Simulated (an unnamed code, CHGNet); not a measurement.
**How well does each level of theory give the c axis length of 1T (CdI2-type) HfSe₂?**

Reference value: 6.153 Å (measured, temperature not stated, zero-point anharmonic expansion removed (computed with revB86b-DF2); no thermal correction; as tabulated in Björkman (2014), arXiv:1406.2436).

Problem. Put these levels in order of the c axis length that they give for 1T (CdI2-type) HfSe₂, smallest first: CHGNet 0.3.0, LDA (unnamed code), PBE (unnamed code).

Solution. LDA (5.994 Å), CHGNet 0.3.0 (6.701 Å), PBE (7.023 Å)

Differences against the reference: CHGNet 0.3.0 +8.91 %, LDA -2.58 %, PBE +14.1 %.

The reference has its zero-point expansion removed but not its thermal expansion, while the calculations are for a static lattice, so the differences are not the levels' errors alone.  Density-functional levels without +SOC have no spin–orbit coupling. LDA: LDA has no dispersion term either, though it tends to give short spacings of layers, chains or molecules. PBE: for a layered or molecular solid the relaxed cell lies over 5 % above the published volume, where the minimum can be shallow. PBE: the cell comes from a level without a dispersion term, which matters for the spacing of layers, chains or molecules. The unnamed code's density-functional and Hartree–Fock values are scalar-relativistic unless marked +SOC, with PAW data made under PBE.

Machine-learned potentials (CHGNet 0.3.0) are trained on DFT data: a solid inside that data is no test of them.

Differences are worked out from the printed values.
